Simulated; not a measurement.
We consider spinel CdIn2S4, described by PBE-D3(BJ) (plane waves, PAW).

Numerical settings: plane-wave cutoff 520 eV, 6×6×6 k mesh, Fermi–Dirac smearing 0.01 eV, scalar-relativistic PAW data made under PBE.

Shape and atoms are relaxed at each volume.

Pressure at four volumes; x = ln(V/23.064 Å³). One pressure is withheld.

```csv
V (Å³/atom),x,P (GPa)
22.142,-0.0408,?
22.603,-0.0202,1.48
23.064,0.0000,-0.01
23.987,0.0392,-2.52
```

### Question
Pass a parabola P(x) through the three rows shown, estimate the bulk modulus and its pressure derivative near zero pressure, and predict the withheld pressure.

### Answer
Slopes between the rows: (-0.01 − (1.48))/(0.0000 − (-0.0202)) = -73.76 and (-2.52 − (-0.01))/(0.0392 − (0.0000)) = -64.03 GPa. Their difference over the span 0.0594 is c = 9.73/0.0594 = 163.8 GPa, so P(x) = 1.48 + (-73.76)(x − (-0.0202)) + 163.8 (x − (-0.0202))(x − (0.0000)). At the middle row B = −dP/dx = −[-73.76 + 163.8 × 0.0202] = 70.5 GPa, and B′ = dB/dP = 2c/B = 4.6. At x = -0.0408 the parabola gives 3.14 GPa; the run gives 3.15 GPa. The Birch–Murnaghan fit to the energies at all volumes has B0 = 70.2 GPa and B′ = 4.8.

Measured, for comparison: bulk modulus 78 GPa (temperature not stated, no zero-point or thermal correction, high-pressure X-ray diffraction (their note d); as tabulated in Krasnenko and Brik (2014), arXiv:1310.3228). Computed (rounded) less measured: bulk modulus -10 %.

Note: the bulk modulus comes from volumes at which shape and atoms were relaxed.

Spin–orbit coupling is not included.
